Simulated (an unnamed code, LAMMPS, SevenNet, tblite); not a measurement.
**Lattice parameter a of zinc-blende CdSe: levels of theory against measurement**

Reference value: 6.077 Å (measured, room temperature, no zero-point or thermal correction, our sources range from 6.052 to 6.084; as tabulated in arXiv:1206.3780).

```
level (code)                   value (Å)  difference (%)
-----------------------------  ---------  --------------
BOP CdTeSe.bop.table (LAMMPS)      6.044           -0.54
GFN1-xTB (tblite)                  6.195           +1.94
SevenNet-0                         6.212           +2.22
PBE (unnamed code)                       6.196           +1.96
PBE-D3(BJ) (unnamed code)                6.112           +0.58
r²SCAN+rVV10 (unnamed code)              6.102           +0.41
Hartree–Fock (unnamed code)              6.300           +3.67
```

Leaving aside BOP CdTeSe.bop.table (doubt noted below): The reference is not for a static lattice or low temperature, so close values are not ranked against it. Off by more than 1.25 %, or 1.75 % on the side where a correction would as a rule narrow the miss (bounds picked here): Hartree–Fock (+3.67 %), SevenNet-0 (+2.22 %), PBE (+1.96 %), GFN1-xTB (+1.94 %).

The reference isn't brought to a static lattice, while the calculations are for one, so the differences are not the levels' errors alone. A static lattice is as a rule a little smaller than the measured one.  BOP CdTeSe.bop.table: the potential file covers more elements than this solid holds. GFN1-xTB: the method was fitted mainly to molecules. GFN1-xTB: the run uses a supercell at the zone centre in place of a k mesh. Hartree–Fock: the run kept the zinc-blende structure and has a gap, so its large cell is not a change of phase. Cutoffs and k meshes differ between the levels. The unnamed code's density-functional and Hartree–Fock values are scalar-relativistic unless marked +SOC, with PAW data made under PBE.

Empirical potentials (BOP CdTeSe.bop.table) are fitted to chosen data: where that held the value shown, agreement is built in, and what lay outside the fit can be far off. Machine-learned potentials (SevenNet-0) are trained on DFT data: a solid inside that data is no test of them.

Differences are worked out from the printed values.

The unnamed code is an electronic-structure program.
